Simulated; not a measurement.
**Data sheet: TiPbO3 (DFT)**

TiPbO3:
```cif
data_O3PbTi
_chemical_formula_sum 'Ti1 Pb1 O3'
_space_group_name_H-M_alt 'Pm-3m'
_space_group_IT_number 221
_space_group_name_Hall '-P 4 2 3'
_cell_length_a 3.91959
_cell_length_b 3.91959
_cell_length_c 3.91959
_cell_angle_alpha 90.000
_cell_angle_beta 90.000
_cell_angle_gamma 90.000
loop_
_atom_site_label
_atom_site_type_symbol
_atom_site_symmetry_multiplicity
_atom_site_Wyckoff_symbol
_atom_site_fract_x
_atom_site_fract_y
_atom_site_fract_z
_atom_site_occupancy
Ti1 Ti 1 b 0.50000 0.50000 0.50000 1
Pb1 Pb 1 a 0.00000 0.00000 0.00000 1
O1 O 3 c 0.00000 0.50000 0.50000 1
```

Space group Pm-3m (No. 221), cubic perovskite; conventional cell a = b = c = 3.920 Å, α = β = γ = 90.00°.

Method: PBEsol (plane waves, PAW). Structure relaxed to zero pressure with the same functional. Other levels are named where they apply.

### Cell and energy

```
Property                                                       Value
-----------------------------------------------------  -------------
Volume per atom                                             12.04 Å³
Density                                                   8.36 g/cm³
Formation energy from the elements (no fitted shifts)  -2.32 eV/atom
```

### Electronic structure

```
Item                                                                                                                          Result
-------------------------------------------------------------------------  ---------------------------------------------------------
Band gap                                                                                       1.58 eV (smallest direct gap 1.58 eV)
Valence-band maximum                                                                                                            at X
Conduction-band minimum                                                                                                         at Γ
Electron effective mass, band 1 of 3 at the edge                                             0.95 along [110], 0.72 along [111] (mₑ)
Electron effective mass, band 2 of 3 at the edge                           0.44 along [100], 0.80 along [110], 0.63 along [111] (mₑ)
Electron effective mass, band 3 of 3 at the edge                           0.44 along [100], 0.44 along [110], 0.63 along [111] (mₑ)
Electron effective mass with spin–orbit coupling, band 1 of 2 at the edge   1.3 along [100], 0.87 along [110], 0.69 along [111] (mₑ)
Electron effective mass with spin–orbit coupling, band 2 of 2 at the edge  0.44 along [100], 0.53 along [110], 0.63 along [111] (mₑ)
Hole effective mass                                                                           0.22, 0.74, 0.74 mₑ (principal values)
Hole effective mass with spin–orbit coupling                                                  0.21, 0.73, 0.73 mₑ (principal values)
HSE06 gap on the PBEsol cell                                                                                                 2.71 eV
Gap with spin–orbit coupling                                                                                                 1.54 eV
```

### Mechanics

```
Quantity                                                                      Result
--------------------------------------------  --------------------------------------
Bulk modulus (Birch–Murnaghan fit)                                           191 GPa
Pressure derivative B′                                                           4.5
Elastic constants (relaxed ions, GPa)                C11 = 319, C12 = 127, C44 = 101
Mechanical stability                          stable (all eigenvalues of C positive)
Hill bulk and shear moduli                                          191 and 99.1 GPa
Young's modulus                                                              253 GPa
Poisson's ratio                                                                 0.28
Debye temperature from the elastic constants                                   498 K
```

### Dielectric response

```
Quantity                                                          Value
----------------------------------------  -----------------------------
Electronic dielectric constant ε∞ (DFPT)                           8.59
Born charges (a third of the trace)       Ti +7.22, Pb +3.90, O -3.70 e
```

### Phonons

```
Item                                                                           Value
--------------------------------------------------  --------------------------------
Highest zone-centre frequency (without LO–TO term)                          485 cm⁻¹
Zone-centre stability                               unstable, softest mode 155i cm⁻¹
Dynamical stability on the path                          unstable, down to 157i cm⁻¹
```

Measured values beside these (the calculation is for a static lattice, so differences also hold thermal and zero-point effects unless the basis says static lattice):

| quantity | measured | PBEsol | basis and source |
|---|---|---|---|
| a (Å) | 3.930 | 3.920 | 0 K or low temperature; 0 K; cubic phase extrapolated to 0 K; as given in D. I. Bilc, R. Orlando, R. Shaltaf et al., Physical Review B (2008), arXiv:0805.0753 |

This is a known high-temperature phase of the composition, computed here at zero pressure and temperature. Symmetry was held in the PBEsol relaxation. No spin polarisation was allowed. The references are the lowest solids computed at this level, not always the standard phases (solids in place of the gases). Scalar-relativistic: spin–orbit coupling is off unless named, which matters more the heavier the elements.

Potentials: the earlier of the program's two PAW sets. The files were generated under PBE; for other functionals the program regenerates the frozen cores, and for LDA and PBEsol the local potential too.
